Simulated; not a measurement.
# HO− with CH₃Cl: structure and interaction energy, part 3 of 4

Gaussian basis. The steps go on from the part before.

**16. MP2/def2-QZVPPD**

ab/in.yaml reads:

```yaml
crystal:
  periodic: [false, false, false]
  atoms:
    - {symbol: O, position_ang: [0.368653, 0.287761, -2.914965]}
    - {symbol: H, position_ang: [-0.353086, -0.287036, -3.190529]}
    - {symbol: C, position_ang: [-0.014454, -0.008659, 1.360648]}
    - {symbol: Cl, position_ang: [0.128924, 0.100981, -0.441756]}
    - {symbol: H, position_ang: [-0.467624, 0.904631, 1.752396]}
    - {symbol: H, position_ang: [0.976242, -0.134803, 1.802652]}
    - {symbol: H, position_ang: [-0.638556, -0.862975, 1.631554]}
basis:
  gaussian: {orbitals: "def2-QZVPPD.json"}
total_charge: -1
correlation: {method: mp2}
```

a/in.yaml reads:

```yaml
crystal:
  periodic: [false, false, false]
  atoms:
    - {symbol: O, position_ang: [0.368653, 0.287761, -2.914965]}
    - {symbol: H, position_ang: [-0.353086, -0.287036, -3.190529]}
basis:
  gaussian:
    orbitals: "def2-QZVPPD.json"
    ghost_atoms:
      - {symbol: C, position_ang: [-0.014454, -0.008659, 1.360648]}
      - {symbol: Cl, position_ang: [0.128924, 0.100981, -0.441756]}
      - {symbol: H, position_ang: [-0.467624, 0.904631, 1.752396]}
      - {symbol: H, position_ang: [0.976242, -0.134803, 1.802652]}
      - {symbol: H, position_ang: [-0.638556, -0.862975, 1.631554]}
total_charge: -1
correlation: {method: mp2}
```

b/in.yaml reads:

```yaml
crystal:
  periodic: [false, false, false]
  atoms:
    - {symbol: C, position_ang: [-0.014454, -0.008659, 1.360648]}
    - {symbol: Cl, position_ang: [0.128924, 0.100981, -0.441756]}
    - {symbol: H, position_ang: [-0.467624, 0.904631, 1.752396]}
    - {symbol: H, position_ang: [0.976242, -0.134803, 1.802652]}
    - {symbol: H, position_ang: [-0.638556, -0.862975, 1.631554]}
basis:
  gaussian:
    orbitals: "def2-QZVPPD.json"
    ghost_atoms:
      - {symbol: O, position_ang: [0.368653, 0.287761, -2.914965]}
      - {symbol: H, position_ang: [-0.353086, -0.287036, -3.190529]}
correlation: {method: mp2}
```

One command serves all of them, each in its own folder.

On the command line:

```sh
> dft run in.yaml --threads 2 --pin off --events-out ev --progress --plain --max-ram 5222MiB
```

Log of ab, shortened:

```text
Functional definition: HF
  name "HF"
  cite "Fock, Z. Phys. 61, 126 (1930) doi:10.1007/BF01340294"
  parent pbe
[...]
1980 factors; integrals over basis functions are off by at most 9.8e-4 eV
[...]
mean field -15634.73386295 eV, -574.5658718602 hartree, gradient 3.8e-6 eV, S^2 0.000000; 0 other end points of the search recorded, 0 dependent functions left out
7 core orbitals not correlated: weight in the atoms' cores, before any rotation towards them, 1.000 or more for the frozen orbitals, at most 0.000 for the correlated occupied ones
reference -15634.73386295 eV, -574.5658718602 hartree; 11, 11 occupied and 322, 322 virtual orbitals, 1980 factors
second order -19.55047975 eV of doubles, -0.00000000 eV of singles
Total energy: -15654.28434270 eV, -575.2843387392 hartree
```

Output in a, shortened:

```text
[... 4 set-up lines as earlier in the session ...]
[...]
1982 factors; integrals over basis functions are off by at most 9.9e-4 eV
[...]
mean field -2052.23005658 eV, -75.4180635278 hartree, gradient 1.8e-6 eV, S^2 0.000000; 0 other end points of the search recorded, 0 dependent functions left out
1 core orbitals not correlated: weight in the atoms' cores, before any rotation towards them, 1.000 or more for the frozen orbitals, at most 0.000 for the correlated occupied ones
reference -2052.23005658 eV, -75.4180635278 hartree; 4, 4 occupied and 335, 335 virtual orbitals, 1982 factors
second order -8.28578806 eV of doubles, -0.00000000 eV of singles
Total energy: -2060.51584464 eV, -75.7225606226 hartree
```

Log of b, shortened:

```text
[... 4 set-up lines as earlier in the session ...]
[...]
1980 factors; integrals over basis functions are off by at most 9.8e-4 eV
[...]
mean field -13582.69652754 eV, -499.1548907048 hartree, gradient 1.9e-6 eV, S^2 0.000000; 0 other end points of the search recorded, 0 dependent functions left out
6 core orbitals not correlated: weight in the atoms' cores, before any rotation towards them, 1.000 or more for the frozen orbitals, at most 0.000 for the correlated occupied ones
reference -13582.69652754 eV, -499.1548907048 hartree; 7, 7 occupied and 327, 327 virtual orbitals, 1980 factors
second order -11.01773618 eV of doubles, -0.00000000 eV of singles
Total energy: -13593.71426372 eV, -499.5597850413 hartree
```

They took 12 s (ab), 8.5 s (a), 11 s (b) on 2 threads of Intel Xeon Platinum 8223CL at 3.00GHz, shared host; peak memory 1.2 GiB.

E(ab) − E(a) − E(b) = -54 meV.

**17. Hartree-Fock/STO-3G**

ab/in.yaml: that of step 16 with these lines changed.

```diff
@@ -11,4 +11,4 @@
 basis:
-  gaussian: {orbitals: "def2-QZVPPD.json"}
+  gaussian: {orbitals: STO-3G}
 total_charge: -1
-correlation: {method: mp2}
+hamiltonian: {xc: hf}
```

a/in.yaml: that of step 16 with these lines changed.

```diff
@@ -7,3 +7,3 @@
   gaussian:
-    orbitals: "def2-QZVPPD.json"
+    orbitals: STO-3G
     ghost_atoms:
@@ -15,2 +15,2 @@
 total_charge: -1
-correlation: {method: mp2}
+hamiltonian: {xc: hf}
```

b/in.yaml: that of step 16 with these lines changed.

```diff
@@ -10,3 +10,3 @@
   gaussian:
-    orbitals: "def2-QZVPPD.json"
+    orbitals: STO-3G
     ghost_atoms:
@@ -14,2 +14,2 @@
       - {symbol: H, position_ang: [-0.353086, -0.287036, -3.190529]}
-correlation: {method: mp2}
+hamiltonian: {xc: hf}
```

The same command starts each run, in its folder.

On the command line:

```sh
> dft run in.yaml --threads 2 --pin off --events-out ev --progress --plain --max-ram 5222MiB
```

Log of ab, shortened:

```text
[... 4 set-up lines as earlier in the session ...]
[...]
288 factors; integrals over basis functions are off by at most 2.9e-5 eV
[...]
mean field -15450.12966438 eV, -567.7817926918 hartree, gradient 4.5e-6 eV, S^2 0.000000; 0 other end points of the search recorded, 0 dependent functions left out
reference -15450.12966438 eV, -567.7817926918 hartree; 18, 18 occupied and 5, 5 virtual orbitals, 288 factors
Total energy: -15450.12966438 eV, -567.7817926918 hartree
```

Log of a, shortened:

```text
[... 4 set-up lines as earlier in the session ...]
[...]
224 factors; integrals over basis functions are off by at most 1.7e-3 eV
[...]
mean field -2015.84244838 eV, -74.0808435910 hartree, gradient 1.9e-5 eV, S^2 0.000000; 0 other end points of the search recorded, 0 dependent functions left out
reference -2015.84244838 eV, -74.0808435910 hartree; 5, 5 occupied and 18, 18 virtual orbitals, 224 factors
Total energy: -2015.84244838 eV, -74.0808435910 hartree
```

Log of b, shortened:

```text
[... 4 set-up lines as earlier in the session ...]
[...]
263 factors; integrals over basis functions are off by at most 1.5e-3 eV
[...]
mean field -13434.90764391 eV, -493.7237494061 hartree, gradient 4.8e-5 eV, S^2 0.000000; 0 other end points of the search recorded, 0 dependent functions left out
reference -13434.90764391 eV, -493.7237494061 hartree; 13, 13 occupied and 10, 10 virtual orbitals, 263 factors
Total energy: -13434.90764391 eV, -493.7237494061 hartree
```

Wall times: 0.1 s (ab), 0.1 s (a), 0.1 s (b) on 2 threads of Intel Xeon Platinum 8223CL at 3.00GHz, shared host.

E(ab) − E(a) − E(b) = +620 meV.

**18. PBE-D4/STO-3G**

The same edit goes into each in.yaml of step 17 (ab, a, b):

```diff
-hamiltonian: {xc: hf}
+hamiltonian: {xc: pbe, dispersion: d4}
```

The same command starts each run, in its folder.

On the command line:

```sh
> dft run in.yaml --threads 2 --pin off --events-out ev --progress --plain --max-ram 5222MiB
```

Output in ab, shortened:

```text
[... 4 set-up lines as earlier in the session ...]
[...]
288 factors; integrals over basis functions are off by at most 2.9e-5 eV
[...]
mean field -15476.84167500 eV, -568.7634409760 hartree, gradient 2.4e-6 eV, S^2 0.000000; 0 other end points of the search recorded, 0 dependent functions left out
reference -15476.84169383 eV, -568.7634416683 hartree; 18, 18 occupied and 5, 5 virtual orbitals, 288 factors
Total energy: -15476.93628249 eV, -568.7669177374 hartree
```

Log of a, shortened:

```text
[... 4 set-up lines as earlier in the session ...]
[...]
224 factors; integrals over basis functions are off by at most 1.7e-3 eV
[...]
a density is far from that of the atoms, so the factors are made again for it
229 factors; integrals over basis functions are off by at most 1.6e-3 eV
mean field -2023.98209731 eV, -74.3799701719 hartree, gradient 2.3e-5 eV, S^2 0.000000; 0 other end points of the search recorded, 0 dependent functions left out
reference -2023.98211459 eV, -74.3799708068 hartree; 5, 5 occupied and 18, 18 virtual orbitals, 229 factors
Total energy: -2023.98671501 eV, -74.3801398691 hartree
```

Output in b, shortened:

```text
[... 4 set-up lines as earlier in the session ...]
[...]
263 factors; integrals over basis functions are off by at most 1.5e-3 eV
[...]
mean field -13452.12210796 eV, -494.3563692917 hartree, gradient 3.3e-5 eV, S^2 0.000000; 0 other end points of the search recorded, 0 dependent functions left out
reference -13452.12212560 eV, -494.3563699398 hartree; 13, 13 occupied and 10, 10 virtual orbitals, 263 factors
Total energy: -13452.17226623 eV, -494.3582125742 hartree
```

Times: 0.4 s (ab), 0.55 s (a), 0.3 s (b) on 2 threads of Intel Xeon Platinum 8223CL at 3.00GHz, shared host.

Interaction energy, ab − a − b: -777 meV.

**19. B3LYP-D4/6-31G**

ab/in.yaml: that of step 18 with these lines changed.

```diff
@@ -11,4 +11,4 @@
 basis:
-  gaussian: {orbitals: STO-3G}
+  gaussian: {orbitals: 6-31G}
 total_charge: -1
-hamiltonian: {xc: pbe, dispersion: d4}
+hamiltonian: {xc: {name: B3LYP}, dispersion: d4}
```

a/in.yaml: that of step 18 with these lines changed.

```diff
@@ -7,3 +7,3 @@
   gaussian:
-    orbitals: STO-3G
+    orbitals: 6-31G
     ghost_atoms:
@@ -15,2 +15,2 @@
 total_charge: -1
-hamiltonian: {xc: pbe, dispersion: d4}
+hamiltonian: {xc: {name: B3LYP}, dispersion: d4}
```

b/in.yaml: that of step 18 with these lines changed.

```diff
@@ -10,3 +10,3 @@
   gaussian:
-    orbitals: STO-3G
+    orbitals: 6-31G
     ghost_atoms:
@@ -14,2 +14,2 @@
       - {symbol: H, position_ang: [-0.353086, -0.287036, -3.190529]}
-hamiltonian: {xc: pbe, dispersion: d4}
+hamiltonian: {xc: {name: B3LYP}, dispersion: d4}
```

One command serves all of them, each in its own folder.

On the command line:

```sh
> dft run in.yaml --threads 2 --pin off --events-out ev --progress --plain --max-ram 5222MiB
```

Output in ab, shortened:

```text
[... 6 set-up lines as earlier in the session ...]
[...]
473 factors; integrals over basis functions are off by at most 2.9e-4 eV
[...]
mean field -15668.62110050 eV, -575.8112048704 hartree, gradient 1.7e-5 eV, S^2 0.000000; 0 other end points of the search recorded, 0 dependent functions left out
reference -15668.62128714 eV, -575.8112117295 hartree; 18, 18 occupied and 21, 21 virtual orbitals, 473 factors
Total energy: -15668.77338761 eV, -575.8168013185 hartree
```

Log of a, shortened:

```text
[... 6 set-up lines as earlier in the session ...]
[...]
389 factors; integrals over basis functions are off by at most 8.6e-4 eV
[...]
mean field -2060.57981030 eV, -75.7249113172 hartree, gradient 4.2e-5 eV, S^2 0.000000; 0 other end points of the search recorded, 0 dependent functions left out
reference -2060.57997000 eV, -75.7249171861 hartree; 5, 5 occupied and 34, 34 virtual orbitals, 389 factors
Total energy: -2060.58727134 eV, -75.7251855055 hartree
```

Log of b, shortened:

```text
[... 6 set-up lines as earlier in the session ...]
[...]
452 factors; integrals over basis functions are off by at most 9.2e-4 eV
[...]
mean field -13607.88523804 eV, -500.0805587422 hartree, gradient 1.3e-5 eV, S^2 0.000000; 0 other end points of the search recorded, 0 dependent functions left out
reference -13607.88539616 eV, -500.0805645528 hartree; 13, 13 occupied and 26, 26 virtual orbitals, 452 factors
Total energy: -13607.96696391 eV, -500.0835621125 hartree
```

Times: 0.6 s (ab), 0.45 s (a), 0.45 s (b) on 2 threads of Intel Xeon Platinum 8223CL at 3.00GHz, shared host.

E(ab) − E(a) − E(b) = -219 meV.

**20. SPW92/def2-SVP**

ab/in.yaml: that of step 19 with these lines changed.

```diff
@@ -11,4 +11,4 @@
 basis:
-  gaussian: {orbitals: 6-31G}
+  gaussian: {orbitals: def2-SVP}
 total_charge: -1
-hamiltonian: {xc: {name: B3LYP}, dispersion: d4}
+hamiltonian: {xc: lda}
```

a/in.yaml: that of step 19 with these lines changed.

```diff
@@ -7,3 +7,3 @@
   gaussian:
-    orbitals: 6-31G
+    orbitals: def2-SVP
     ghost_atoms:
@@ -15,2 +15,2 @@
 total_charge: -1
-hamiltonian: {xc: {name: B3LYP}, dispersion: d4}
+hamiltonian: {xc: lda}
```

b/in.yaml: that of step 19 with these lines changed.

```diff
@@ -10,3 +10,3 @@
   gaussian:
-    orbitals: 6-31G
+    orbitals: def2-SVP
     ghost_atoms:
@@ -14,2 +14,2 @@
       - {symbol: H, position_ang: [-0.353086, -0.287036, -3.190529]}
-hamiltonian: {xc: {name: B3LYP}, dispersion: d4}
+hamiltonian: {xc: lda}
```

Each run has its own folder and the same command.

On the command line:

```sh
> dft run in.yaml --threads 2 --pin off --events-out ev --progress --plain --max-ram 5222MiB
```

Output in ab, shortened:

```text
Functional definition: SPW92
  name "SPW92"
  cite "Dirac, Proc. Camb. Phil. Soc. 26, 376 (1930) doi:10.1017/S0305004100016108"
  cite "Slater, Phys. Rev. 81, 385 (1951) doi:10.1103/PhysRev.81.385"
  cite "Perdew & Wang, Phys. Rev. B 45, 13244 (1992) doi:10.1103/PhysRevB.45.13244"
[...]
728 factors; their error is unknown
[...]
mean field -15597.38967148 eV, -573.1934981365 hartree, gradient 4.7e-5 eV, S^2 0.000000; 0 other end points of the search recorded, 0 dependent functions left out
reference -15597.38969605 eV, -573.1934990394 hartree; 18, 18 occupied and 48, 48 virtual orbitals, 728 factors
Total energy: -15597.38969605 eV, -573.1934990394 hartree
```

Log of a, shortened:

```text
[... 5 set-up lines as earlier in the session ...]
[...]
578 factors; their error is unknown
[...]
mean field -2044.14879730 eV, -75.1210827268 hartree, gradient 5.6e-6 eV, S^2 0.000000; 2 other end points of the search recorded, 0 dependent functions left out
reference -2044.14882588 eV, -75.1210837773 hartree; 5, 5 occupied and 61, 61 virtual orbitals, 578 factors
Total energy: -2044.14882588 eV, -75.1210837773 hartree
```

b printed, shortened:

```text
[... 5 set-up lines as earlier in the session ...]
[...]
673 factors; their error is unknown
[...]
mean field -13552.45560228 eV, -498.0435571995 hartree, gradient 1.9e-5 eV, S^2 0.000000; 0 other end points of the search recorded, 0 dependent functions left out
reference -13552.45562897 eV, -498.0435581803 hartree; 13, 13 occupied and 53, 53 virtual orbitals, 673 factors
Total energy: -13552.45562897 eV, -498.0435581803 hartree
```

Times: 0.4 s (ab), 0.45 s (a), 0.35 s (b) on 2 threads of Intel Xeon Platinum 8223CL at 3.00GHz, shared host.

E(ab) − E(a) − E(b) = -785 meV.

**21. PBE-D4/def2-SVP**

Each input of step 20 (ab, a, b) changes in the same lines:

```diff
-hamiltonian: {xc: lda}
+hamiltonian: {xc: pbe, dispersion: d4}
```

Each run has its own folder and the same command.

On the command line:

```sh
> dft run in.yaml --threads 2 --pin off --events-out ev --progress --plain --max-ram 5222MiB
```

ab printed, shortened:

```text
[... 4 set-up lines as earlier in the session ...]
[...]
728 factors; their error is unknown
[...]
mean field -15654.62044334 eV, -575.2966902097 hartree, gradient 7.0e-5 eV, S^2 0.000000; 0 other end points of the search recorded, 0 dependent functions left out
reference -15654.62046962 eV, -575.2966911755 hartree; 18, 18 occupied and 48, 48 virtual orbitals, 728 factors
Total energy: -15654.71505827 eV, -575.3001672446 hartree
```

Output in a, shortened:

```text
[... 4 set-up lines as earlier in the session ...]
[...]
578 factors; their error is unknown
[...]
mean field -2057.06259553 eV, -75.5956560588 hartree, gradient 1.5e-5 eV, S^2 0.000000; 2 other end points of the search recorded, 0 dependent functions left out
reference -2057.06262500 eV, -75.5956571417 hartree; 5, 5 occupied and 61, 61 virtual orbitals, 578 factors
Total energy: -2057.06722542 eV, -75.5958262039 hartree
```

Log of b, shortened:

```text
[... 4 set-up lines as earlier in the session ...]
[...]
673 factors; their error is unknown
[...]
mean field -13596.99860273 eV, -499.6804822737 hartree, gradient 1.6e-5 eV, S^2 0.000000; 0 other end points of the search recorded, 0 dependent functions left out
reference -13596.99863127 eV, -499.6804833226 hartree; 13, 13 occupied and 53, 53 virtual orbitals, 673 factors
Total energy: -13597.04877191 eV, -499.6823259571 hartree
```

Wall times: 0.55 s (ab), 0.8 s (a), 0.5 s (b) on 2 threads of Intel Xeon Platinum 8223CL at 3.00GHz, shared host.

E(ab) − E(a) − E(b) = -599 meV.

**22. PBE0-D4/def2-SVP**

Each input of step 21 (ab, a, b) changes in the same lines:

```diff
-hamiltonian: {xc: pbe, dispersion: d4}
+hamiltonian: {xc: pbe0, dispersion: d4}
```

One command serves all of them, each in its own folder.

On the command line:

```sh
> dft run in.yaml --threads 2 --pin off --events-out ev --progress --plain --max-ram 5222MiB
```

Log of ab, shortened:

```text
[... 5 set-up lines as earlier in the session ...]
[...]
651 factors; integrals over basis functions are off by at most 1.2e-3 eV
[...]
mean field -15655.73419494 eV, -575.3376198261 hartree, gradient 9.3e-6 eV, S^2 0.000000; 0 other end points of the search recorded, 0 dependent functions left out
reference -15655.73421426 eV, -575.3376205362 hartree; 18, 18 occupied and 48, 48 virtual orbitals, 651 factors
Total energy: -15655.81272842 eV, -575.3405058786 hartree
```

Output in a, shortened:

```text
[... 5 set-up lines as earlier in the session ...]
[...]
578 factors; their error is unknown
[...]
mean field -2057.01787907 eV, -75.5940127592 hartree, gradient 1.9e-5 eV, S^2 0.000000; 0 other end points of the search recorded, 0 dependent functions left out
reference -2057.01790027 eV, -75.5940135380 hartree; 5, 5 occupied and 61, 61 virtual orbitals, 578 factors
Total energy: -2057.02158388 eV, -75.5941489082 hartree
```

Output in b, shortened:

```text
[... 5 set-up lines as earlier in the session ...]
[...]
691 factors; their error is unknown
[...]
mean field -13598.31255295 eV, -499.7287690538 hartree, gradient 2.0e-5 eV, S^2 0.000000; 0 other end points of the search recorded, 0 dependent functions left out
reference -13598.31257431 eV, -499.7287698385 hartree; 13, 13 occupied and 53, 53 virtual orbitals, 691 factors
Total energy: -13598.35354510 eV, -499.7302754874 hartree
```

They took 0.75 s (ab), 0.6 s (a), 0.55 s (b) on 2 threads of Intel Xeon Platinum 8223CL at 3.00GHz, shared host.

Interaction energy, ab − a − b: -438 meV.

**23. wB97M-V/def2-SVP**

The same edit goes into each in.yaml of step 22 (ab, a, b):

```diff
-hamiltonian: {xc: pbe0, dispersion: d4}
+hamiltonian: {xc: {name: wB97M-V}}
```

Each run has its own folder and the same command.

On the command line:

```sh
> dft run in.yaml --threads 2 --pin off --events-out ev --progress --plain --max-ram 5222MiB
```

Output in ab, shortened:

```text
[... 5 set-up lines as earlier in the session ...]
  # Of w^i u^j: cxij and so on, Table III.
[...]
  gx(w, u) = 1 - cx + cx01*u + cx10*w
[...]
651 factors; integrals over basis functions are off by at most 1.2e-3 eV
164 factors; integrals over basis functions are off by at most 1.3e-5 eV
[...]
mean field -15661.06886550 eV, -575.5336653535 hartree, gradient 6.2e-5 eV, S^2 0.000000; 0 other end points of the search recorded, 0 dependent functions left out
reference -15661.06889973 eV, -575.5336666112 hartree; 18, 18 occupied and 48, 48 virtual orbitals, 651 factors
Total energy: -15661.06889973 eV, -575.5336666112 hartree
```

Log of a, shortened:

```text
[... 5 set-up lines as earlier in the session ...]
  # Of w^i u^j: cxij and so on, Table III.
[...]
  gx(w, u) = 1 - cx + cx01*u + cx10*w
[...]
      + integral(e_c_pw_mod_opposite_spin*gos(b97_w_opposite, b97_u_opposite)) + vv10(b, c)
578 factors; their error is unknown
154 factors; integrals over basis functions are off by at most 3.6e-5 eV
[...]
mean field -2058.46622012 eV, -75.6472383109 hartree, gradient 6.4e-5 eV, S^2 0.000000; 0 other end points of the search recorded, 0 dependent functions left out
reference -2058.46625399 eV, -75.6472395555 hartree; 5, 5 occupied and 61, 61 virtual orbitals, 578 factors
Total energy: -2058.46625399 eV, -75.6472395555 hartree
```

Output in b, shortened:

```text
[... 5 set-up lines as earlier in the session ...]
  # Of w^i u^j: cxij and so on, Table III.
[...]
  gx(w, u) = 1 - cx + cx01*u + cx10*w
[...]
      + integral(e_c_pw_mod_opposite_spin*gos(b97_w_opposite, b97_u_opposite)) + vv10(b, c)
684 factors; their error is unknown
163 factors; integrals over basis functions are off by at most 3.4e-5 eV
[...]
mean field -13602.34799947 eV, -499.8770689779 hartree, gradient 2.2e-5 eV, S^2 0.000000; 0 other end points of the search recorded, 0 dependent functions left out
reference -13602.34803029 eV, -499.8770701104 hartree; 13, 13 occupied and 53, 53 virtual orbitals, 684 factors
Total energy: -13602.34803029 eV, -499.8770701104 hartree
```

They took 2.7 s (ab), 1.9 s (a), 2 s (b) on 2 threads of Intel Xeon Platinum 8223CL at 3.00GHz, shared host.

E(ab) − E(a) − E(b) = -255 meV.

[end of part 3 of 4]
